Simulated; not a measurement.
# CHAlP (quartet): one geometry, many settings at a displaced geometry (v1), part 2 of 2

Gaussian basis; the settings change from run to run. The steps go on from the part before.

### Step 6. CCSD/cc-pVDZ

Input file in.yaml:

```yaml
crystal:
  periodic: [false, false, false]
  atoms:
    - {symbol: Al, position_ang: [0.002335, 0.398407, 1.138451]}
    - {symbol: C, position_ang: [0.001521, 0.163195, -0.754310]}
    - {symbol: P, position_ang: [0.049465, 0.310242, -2.484036]}
    - {symbol: H, position_ang: [-0.053320, -0.871844, 2.099896]}
basis:
  gaussian: {orbitals: cc-pVDZ}
magnetization: {spin_polarized: false, initial_magnetization: 3}
hamiltonian: {xc: {name: r2SCAN}}
correlation: {method: ccsd, electrons: outside_noble_gas, diis_vectors: 1}
accuracy: high
```

The run is started by

```console
$ dft run in.yaml --threads 1 --pin off --events-out ev --progress --plain --max-ram 2393MiB
```

Standard output:

```text
Functional definition: r2SCAN
  name "r2SCAN"
  cite "Furness, Kaplan, Ning, Perdew & Sun, J. Phys. Chem. Lett. 11, 8208 (2020) doi:10.1021/acs.jpclett.0c02405"
  cite "Furness, Kaplan, Ning, Perdew & Sun, J. Phys. Chem. Lett. 11, 9248 (2020) doi:10.1021/acs.jpclett.0c03077"
  parent r2scan
  parameter k0 = 0.174
  parameter k1 = 0.065
  parameter a1 = 4.9479
  exchange = r2scan_x(k0 = k0, k1 = k1, a1 = a1)
  correlation = r2scan_c
1143 factors; integrals over basis functions are off by at most 3.1e-9 eV
mean field evaluation 1: about -16925.5733 eV, gradient 3.9e1 eV
mean field evaluation 2: about -16925.5723 eV, gradient 3.9e1 eV
mean field evaluation 4: about -16930.1490 eV, gradient 1.5e1 eV
mean field evaluation 8: about -16931.5451 eV, gradient 4.5e-1 eV
mean field evaluation 16: about -16931.5509 eV, gradient 5.0e-2 eV
mean field evaluation 32: about -16931.5510 eV, gradient 5.9e-7 eV
mean field evaluation 64: about -16931.2415 eV, gradient 3.1e-1 eV
mean field evaluation 96: about -16928.8007 eV, gradient 2.3e0 eV
mean field -16931.55103409 eV, -622.2230238854 hartree, gradient 6.9e-8 eV, S^2 3.750000; 5 other end points of the search recorded, 0 dependent functions left out
mean field evaluation 128: about -16897.2560 eV, gradient 6.9e-1 eV
mean field evaluation 160: about -16896.9726 eV, gradient 3.9e-1 eV
mean field evaluation 192: about -16897.0872 eV, gradient 1.8e0 eV
mean field evaluation 224: about -16897.1779 eV, gradient 1.2e-1 eV
11 core orbitals not correlated: weight in the atoms' cores, before any rotation towards them, 1.000 or more for the frozen orbitals, at most 0.000 for the correlated occupied ones
reference -16896.31187584 eV, -620.9280087055 hartree; 8, 5 occupied and 36, 39 virtual orbitals, 1143 factors
second order -7.28456533 eV of doubles, -0.42686932 eV of singles
cycle   1  -7.91829848 eV  change   -2.0e-1 eV  update   9.3e-2
cycle   2  -8.22413026 eV  change   -3.1e-1 eV  update   4.1e-2
cycle   3  -8.28591640 eV  change   -6.2e-2 eV  update   2.3e-2
cycle   4  -8.34617721 eV  change   -6.0e-2 eV  update   1.6e-2
cycle   5  -8.34716915 eV  change   -9.9e-4 eV  update   1.1e-2
cycle   6  -8.35915214 eV  change   -1.2e-2 eV  update   8.2e-3
cycle   7  -8.35871587 eV  change    4.4e-4 eV  update   6.1e-3
cycle   8  -8.36478817 eV  change   -6.1e-3 eV  update   4.8e-3
cycle   9  -8.36519648 eV  change   -4.1e-4 eV  update   3.5e-3
cycle  10  -8.36826648 eV  change   -3.1e-3 eV  update   2.7e-3
cycle  11  -8.36855037 eV  change   -2.8e-4 eV  update   2.1e-3
cycle  12  -8.37016712 eV  change   -1.6e-3 eV  update   1.6e-3
cycle  13  -8.37047625 eV  change   -3.1e-4 eV  update   1.2e-3
cycle  14  -8.37146673 eV  change   -9.9e-4 eV  update   9.6e-4
cycle  15  -8.37161166 eV  change   -1.4e-4 eV  update   7.2e-4
cycle  16  -8.37211928 eV  change   -5.1e-4 eV  update   5.6e-4
cycle  17  -8.37222721 eV  change   -1.1e-4 eV  update   4.4e-4
cycle  18  -8.37255201 eV  change   -3.2e-4 eV  update   3.4e-4
cycle  19  -8.37262047 eV  change   -6.8e-5 eV  update   2.6e-4
cycle  20  -8.37280029 eV  change   -1.8e-4 eV  update   2.0e-4
cycle  21  -8.37283469 eV  change   -3.4e-5 eV  update   1.6e-4
cycle  22  -8.37293896 eV  change   -1.0e-4 eV  update   1.2e-4
cycle  23  -8.37296670 eV  change   -2.8e-5 eV  update   9.7e-5
cycle  24  -8.37303290 eV  change   -6.6e-5 eV  update   7.6e-5
cycle  25  -8.37304563 eV  change   -1.3e-5 eV  update   5.9e-5
cycle  26  -8.37308115 eV  change   -3.6e-5 eV  update   4.7e-5
cycle  27  -8.37309010 eV  change   -9.0e-6 eV  update   3.8e-5
cycle  28  -8.37311378 eV  change   -2.4e-5 eV  update   3.2e-5
cycle  29  -8.37311900 eV  change   -5.2e-6 eV  update   2.6e-5
cycle  30  -8.37313258 eV  change   -1.4e-5 eV  update   2.2e-5
cycle  31  -8.37313515 eV  change   -2.6e-6 eV  update   1.9e-5
cycle  32  -8.37314359 eV  change   -8.4e-6 eV  update   1.7e-5
cycle  33  -8.37314533 eV  change   -1.7e-6 eV  update   1.5e-5
cycle  34  -8.37315122 eV  change   -5.9e-6 eV  update   1.3e-5
cycle  35  -8.37315158 eV  change   -3.6e-7 eV  update   1.2e-5
cycle  36  -8.37315498 eV  change   -3.4e-6 eV  update   1.1e-5
cycle  37  -8.37315446 eV  change    5.1e-7 eV  update   1.0e-5
cycle  38  -8.37315632 eV  change   -1.9e-6 eV  update   9.8e-6
cycle  39  -8.37315654 eV  change   -2.2e-7 eV  update   9.1e-6
cycle  40  -8.37315965 eV  change   -3.1e-6 eV  update   7.9e-6
cycle  41  -8.37315828 eV  change    1.4e-6 eV  update   6.7e-6
cycle  42  -8.37315916 eV  change   -8.8e-7 eV  update   6.1e-6
cycle  43  -8.37315859 eV  change    5.7e-7 eV  update   5.7e-6
cycle  44  -8.37315910 eV  change   -5.1e-7 eV  update   5.5e-6
cycle  45  -8.37315806 eV  change    1.0e-6 eV  update   5.0e-6
cycle  46  -8.37315901 eV  change   -9.6e-7 eV  update   4.2e-6
cycle  47  -8.37315826 eV  change    7.5e-7 eV  update   3.7e-6
cycle  48  -8.37315868 eV  change   -4.2e-7 eV  update   3.4e-6
cycle  49  -8.37315843 eV  change    2.6e-7 eV  update   3.2e-6
cycle  50  -8.37315883 eV  change   -4.1e-7 eV  update   3.0e-6
cycle  51  -8.37315832 eV  change    5.2e-7 eV  update   2.7e-6
cycle  52  -8.37315885 eV  change   -5.3e-7 eV  update   2.3e-6
cycle  53  -8.37315850 eV  change    3.5e-7 eV  update   2.0e-6
cycle  54  -8.37315869 eV  change   -1.9e-7 eV  update   1.9e-6
cycle  55  -8.37315853 eV  change    1.5e-7 eV  update   1.8e-6
cycle  56  -8.37315878 eV  change   -2.5e-7 eV  update   1.7e-6
cycle  57  -8.37315848 eV  change    3.0e-7 eV  update   1.5e-6
cycle  58  -8.37315875 eV  change   -2.7e-7 eV  update   1.2e-6
cycle  59  -8.37315859 eV  change    1.6e-7 eV  update   1.1e-6
cycle  60  -8.37315868 eV  change   -8.8e-8 eV  update   1.1e-6
cycle  61  -8.37315858 eV  change    9.7e-8 eV  update   1.0e-6
cycle  62  -8.37315874 eV  change   -1.6e-7 eV  update   9.3e-7
cycle  63  -8.37315857 eV  change    1.7e-7 eV  update   7.9e-7
cycle  64  -8.37315870 eV  change   -1.3e-7 eV  update   6.8e-7
cycle  65  -8.37315863 eV  change    7.0e-8 eV  update   6.3e-7
cycle  66  -8.37315868 eV  change   -4.7e-8 eV  update   6.0e-7
cycle  67  -8.37315861 eV  change    6.3e-8 eV  update   5.7e-7
cycle  68  -8.37315871 eV  change   -9.5e-8 eV  update   5.1e-7
cycle  69  -8.37315862 eV  change    8.9e-8 eV  update   4.3e-7
cycle  70  -8.37315868 eV  change   -6.1e-8 eV  update   3.8e-7
cycle  71  -8.37315865 eV  change    3.2e-8 eV  update   3.5e-7
cycle  72  -8.37315868 eV  change   -2.8e-8 eV  update   3.4e-7
cycle  73  -8.37315864 eV  change    4.1e-8 eV  update   3.2e-7
cycle  74  -8.37315869 eV  change   -5.5e-8 eV  update   2.7e-7
cycle  75  -8.37315865 eV  change    4.6e-8 eV  update   2.3e-7
cycle  76  -8.37315867 eV  change   -2.8e-8 eV  update   2.1e-7
cycle  77  -8.37315866 eV  change    1.5e-8 eV  update   2.0e-7
cycle  78  -8.37315868 eV  change   -1.8e-8 eV  update   1.9e-7
cycle  79  -8.37315865 eV  change    2.6e-8 eV  update   1.7e-7
cycle  80  -8.37315868 eV  change   -3.1e-8 eV  update   1.5e-7
cycle  81  -8.37315866 eV  change    2.3e-8 eV  update   1.3e-7
cycle  82  -8.37315867 eV  change   -1.3e-8 eV  update   1.2e-7
cycle  83  -8.37315866 eV  change    8.0e-9 eV  update   1.1e-7
cycle  84  -8.37315868 eV  change   -1.2e-8 eV  update   1.1e-7
cycle  85  -8.37315866 eV  change    1.6e-8 eV  update   9.5e-8
cycle  86  -8.37315868 eV  change   -1.6e-8 eV  update   8.0e-8
cycle  87  -8.37315866 eV  change    1.1e-8 eV  update   7.1e-8
cycle  88  -8.37315867 eV  change   -5.8e-9 eV  update   6.6e-8
cycle  89  -8.37315867 eV  change    4.7e-9 eV  update   6.3e-8
cycle  90  -8.37315867 eV  change   -7.9e-9 eV  update   5.9e-8
cycle  91  -8.37315866 eV  change    9.5e-9 eV  update   5.1e-8
cycle  92  -8.37315867 eV  change   -8.5e-9 eV  update   4.4e-8
cycle  93  -8.37315867 eV  change    5.0e-9 eV  update   3.9e-8
cycle  94  -8.37315867 eV  change   -2.8e-9 eV  update   3.7e-8
cycle  95  -8.37315867 eV  change    3.1e-9 eV  update   3.6e-8
cycle  96  -8.37315867 eV  change   -5.0e-9 eV  update   3.3e-8
cycle  97  -8.37315867 eV  change    5.4e-9 eV  update   2.8e-8
cycle  98  -8.37315867 eV  change   -4.2e-9 eV  update   2.4e-8
cycle  99  -8.37315867 eV  change    2.3e-9 eV  update   2.2e-8
cycle 100  -8.37315867 eV  change   -1.5e-9 eV  update   2.1e-8
cycle 101  -8.37315867 eV  change    2.0e-9 eV  update   2.0e-8
cycle 102  -8.37315867 eV  change   -3.1e-9 eV  update   1.8e-8
cycle 103  -8.37315867 eV  change    2.9e-9 eV  update   1.5e-8
cycle 104  -8.37315867 eV  change   -2.0e-9 eV  update   1.3e-8
cycle 105  -8.37315867 eV  change    1.0e-9 eV  update   1.2e-8
cycle 106  -8.37315867 eV  change  -9.1e-10 eV  update   1.2e-8
cycle 107  -8.37315867 eV  change    1.4e-9 eV  update   1.1e-8
cycle 108  -8.37315867 eV  change   -1.8e-9 eV  update   9.6e-9
cycle 109  -8.37315867 eV  change    1.5e-9 eV  update   8.1e-9
cycle 110  -8.37315867 eV  change  -9.4e-10 eV  update   7.4e-9
cycle 111  -8.37315867 eV  change   5.0e-10 eV  update   7.0e-9
cycle 112  -8.37315867 eV  change  -6.0e-10 eV  update   6.7e-9
cycle 113  -8.37315867 eV  change   8.7e-10 eV  update   6.1e-9
cycle 114  -8.37315867 eV  change   -1.0e-9 eV  update   5.2e-9
cycle 115  -8.37315867 eV  change   7.6e-10 eV  update   4.5e-9
cycle 116  -8.37315867 eV  change  -4.3e-10 eV  update   4.1e-9
cycle 117  -8.37315867 eV  change   2.7e-10 eV  update   3.9e-9
cycle 118  -8.37315867 eV  change  -4.0e-10 eV  update   3.7e-9
cycle 119  -8.37315867 eV  change   5.4e-10 eV  update   3.3e-9
cycle 120  -8.37315867 eV  change  -5.5e-10 eV  update   2.8e-9
cycle 121  -8.37315867 eV  change   3.7e-10 eV  update   2.5e-9
cycle 122  -8.37315867 eV  change  -2.0e-10 eV  update   2.3e-9
cycle 123  -8.37315867 eV  change   1.6e-10 eV  update   2.2e-9
cycle 124  -8.37315867 eV  change  -2.7e-10 eV  update   2.1e-9
cycle 125  -8.37315867 eV  change   3.2e-10 eV  update   1.8e-9
cycle 126  -8.37315867 eV  change  -2.9e-10 eV  update   1.5e-9
Total energy: -16904.68503451 eV, -621.2357166111 hartree
```

Run time: 58 s. Hardware: 1 thread of Arm Neoverse V2, shared host; peak memory 0.32 GiB.

From the report: correlation -8.3732 eV; T1 0.037; largest double amplitude 0.12. The orbitals are Kohn-Sham ones, so correlation energy and T1 don't compare with those on Hartree-Fock orbitals.

### Step 7. CCSDTQ on ROHF/STO-3G

Edit in.yaml of step 6 so:

```diff
@@ -8,6 +8,4 @@
 basis:
-  gaussian: {orbitals: cc-pVDZ}
+  gaussian: {orbitals: STO-3G}
 magnetization: {spin_polarized: false, initial_magnetization: 3}
-hamiltonian: {xc: {name: r2SCAN}}
-correlation: {method: ccsd, electrons: outside_noble_gas, diis_vectors: 1}
-accuracy: high
+correlation: {method: ccsdtq, electrons: valence}
```

Same command.

Standard output:

```text
Functional definition: HF
  name "HF"
  cite "Fock, Z. Phys. 61, 126 (1930) doi:10.1007/BF01340294"
  parent pbe
  exchange = exact_x
  correlation = 0
412 factors; integrals over basis functions are off by at most 3.0e-8 eV
mean field evaluation 1: about -16697.3314 eV, gradient 1.2e1 eV
mean field evaluation 2: about -16697.3572 eV, gradient 1.2e1 eV
mean field evaluation 4: about -16698.8416 eV, gradient 2.2e0 eV
mean field evaluation 8: about -16699.0004 eV, gradient 1.1e-1 eV
mean field evaluation 16: about -16697.4020 eV, gradient 1.2e1 eV
mean field evaluation 32: about -16699.0087 eV, gradient 1.8e-3 eV
mean field evaluation 64: about -16698.4870 eV, gradient 1.1e-1 eV
mean field evaluation 96: about -16698.6225 eV, gradient 3.5e-2 eV
mean field evaluation 128: about -16698.2810 eV, gradient 7.3e-1 eV
mean field evaluation 160: about -16695.4451 eV, gradient 8.3e-4 eV
mean field evaluation 192: about -16698.6293 eV, gradient 1.8e-1 eV
mean field evaluation 224: about -16698.4408 eV, gradient 1.5e0 eV
mean field evaluation 256: about -16694.9190 eV, gradient 1.4e-1 eV
mean field evaluation 288: about -16695.4399 eV, gradient 1.8e0 eV
mean field -16699.00869401 eV, -613.6772505103 hartree, gradient 1.6e-6 eV, S^2 3.750000; 12 other end points of the search recorded, 0 dependent functions left out
mean field evaluation 320: about -16698.8754 eV, gradient 9.7e-1 eV
mean field evaluation 352: about -16697.2845 eV, gradient 1.1e1 eV
mean field evaluation 384: about -16699.1429 eV, gradient 1.4e0 eV
mean field evaluation 416: about -16699.1089 eV, gradient 1.0e-5 eV
mean field evaluation 448: about -16699.7757 eV, gradient 2.2e-6 eV
mean field evaluation 480: about -16699.7712 eV, gradient 1.1e-1 eV
mean field evaluation 512: about -16699.0140 eV, gradient 2.8e-1 eV
determinant -16699.00869401 eV, -613.6772505103 hartree, with singles and doubles -16703.17566633 eV, -613.8303839187 hartree
determinant -16698.62251014 eV, -613.6630585148 hartree, with singles and doubles -16702.74649730 eV, -613.8146122477 hartree
determinant -16698.48525223 eV, -613.6580143797 hartree, with singles and doubles -16702.05885907 eV, -613.7893420086 hartree
determinant -16698.23202254 eV, -613.6487083602 hartree, with singles and doubles -16702.06990668 eV, -613.7897480008 hartree
determinant -16697.59659768 eV, -613.6253569271 hartree, with singles and doubles -16701.23698798 eV, -613.7591388034 hartree
determinant -16699.00869401 eV, -613.6772505103 hartree, with singles and doubles -16703.31736806 eV, -613.8355913611 hartree
determinant -16698.62251014 eV, -613.6630585148 hartree, with singles and doubles -16703.14790512 eV, -613.8293637130 hartree
mean field evaluation 544: about -16699.0087 eV, gradient 3.2e-6 eV
determinant -16698.67702182 eV, -613.6650617822 hartree, with singles and doubles -16703.15214993 eV, -613.8295197067 hartree
determinant -16698.67702182 eV, -613.6650617822 hartree, with singles and doubles -16703.31562779 eV, -613.8355274072 hartree
unrestricted determinant -16699.77571863 eV, -613.7054381450 hartree, S^2 4.4274
11 core orbitals not correlated: weight in the atoms' cores, before any rotation towards them, 0.999 or more for the frozen orbitals, at most 0.000 for the correlated occupied ones
reference -16699.00869401 eV, -613.6772505103 hartree; 8, 5 occupied and 5, 8 virtual orbitals, 412 factors
second order -3.02161922 eV of doubles, -0.05101380 eV of singles
cycle   1  -3.50101807 eV  change   -4.3e-1 eV  update   1.0e-1
cycle   2  -3.91167948 eV  change   -4.1e-1 eV  update   5.7e-2
cycle   3  -4.08419823 eV  change   -1.7e-1 eV  update   4.0e-2
cycle   4  -4.14269365 eV  change   -5.8e-2 eV  update   3.2e-2
cycle   5  -4.21347717 eV  change   -7.1e-2 eV  update   2.9e-2
cycle   6  -4.38852874 eV  change   -1.8e-1 eV  update   2.6e-2
cycle   7  -4.47682989 eV  change   -8.8e-2 eV  update   2.0e-2
cycle   8  -4.50845788 eV  change   -3.2e-2 eV  update   1.3e-2
cycle   9  -4.55305625 eV  change   -4.5e-2 eV  update   9.4e-3
cycle  10  -4.54916315 eV  change    3.9e-3 eV  update   6.6e-3
cycle  11  -4.55885205 eV  change   -9.7e-3 eV  update   5.3e-3
cycle  12  -4.56218436 eV  change   -3.3e-3 eV  update   3.6e-3
cycle  13  -4.56163948 eV  change    5.4e-4 eV  update   2.8e-3
cycle  14  -4.56686858 eV  change   -5.2e-3 eV  update   1.9e-3
cycle  15  -4.56744656 eV  change   -5.8e-4 eV  update   9.5e-4
cycle  16  -4.56734324 eV  change    1.0e-4 eV  update   7.5e-4
cycle  17  -4.56712104 eV  change    2.2e-4 eV  update   3.6e-4
cycle  18  -4.56706417 eV  change    5.7e-5 eV  update   2.3e-4
cycle  19  -4.56717379 eV  change   -1.1e-4 eV  update   1.7e-4
cycle  20  -4.56732711 eV  change   -1.5e-4 eV  update   9.4e-5
cycle  21  -4.56739256 eV  change   -6.5e-5 eV  update   4.3e-5
cycle  22  -4.56739355 eV  change   -1.0e-6 eV  update   2.8e-5
cycle  23  -4.56737610 eV  change    1.7e-5 eV  update   2.4e-5
cycle  24  -4.56735883 eV  change    1.7e-5 eV  update   1.7e-5
cycle  25  -4.56734747 eV  change    1.1e-5 eV  update   1.5e-5
cycle  26  -4.56735099 eV  change   -3.5e-6 eV  update   8.9e-6
cycle  27  -4.56735794 eV  change   -6.9e-6 eV  update   5.3e-6
cycle  28  -4.56736221 eV  change   -4.3e-6 eV  update   4.6e-6
cycle  29  -4.56736487 eV  change   -2.7e-6 eV  update   2.8e-6
cycle  30  -4.56736743 eV  change   -2.6e-6 eV  update   1.6e-6
cycle  31  -4.56736844 eV  change   -1.0e-6 eV  update   1.2e-6
cycle  32  -4.56736847 eV  change   -3.1e-8 eV  update   5.6e-7
cycle  33  -4.56736860 eV  change   -1.3e-7 eV  update   3.3e-7
WARN: these amplitudes may be one of several solutions (largest doubles amplitude 0.69, level shift 0.00 eV)
Total energy: -16703.57606261 eV, -613.8450982106 hartree
```

Run time: 30 s. Hardware: 1 thread of Arm Neoverse V2, shared host.

From the report: correlation -4.5674 eV; T1 0.023; largest double amplitude 0.69. The report flags that the cluster equations may have other roots.

### Step 8. The runs in one table

 † marks a result that the program doubts.

```
                                              level         correlated  functions  energy (eV)    time
        NEVPT2(7,6)/STO-3G (mean of several states)            valence         24  -16701.2224  0.81 s
                                MP2 on ROHF/cc-pVDZ  outside noble gas         55  -16903.7200   5.5 s
                            CCSD(T) on ROHF/cc-pVDZ            valence         55  -16905.1811    25 s
BCCD(T)/6-31G* (on r2SCAN orbitals, relativity set)            valence         55  -16934.7599    45 s
                  CCSD/cc-pVDZ (on r2SCAN orbitals)  outside noble gas         55  -16904.6850    58 s
                            CCSDTQ on ROHF/STO-3G †            valence         24  -16703.5761    30 s
```

### Step 9. Outcome

What follows sums up all 2 parts.

| quantity | value |
| --- | --- |
| runs | 6 |
| quickest | NEVPT2(7,6)/STO-3G (mean of several states), 0.81 s |
| slowest | CCSD/cc-pVDZ (on r2SCAN orbitals), 58 s |

**Reading.** Total energies in different bases, with other cores or another treatment of relativity can't be set against each other. CCSD/cc-pVDZ (on r2SCAN orbitals) took 71 times as long as NEVPT2(7,6)/STO-3G (mean of several states); the jobs differ in more than the method.
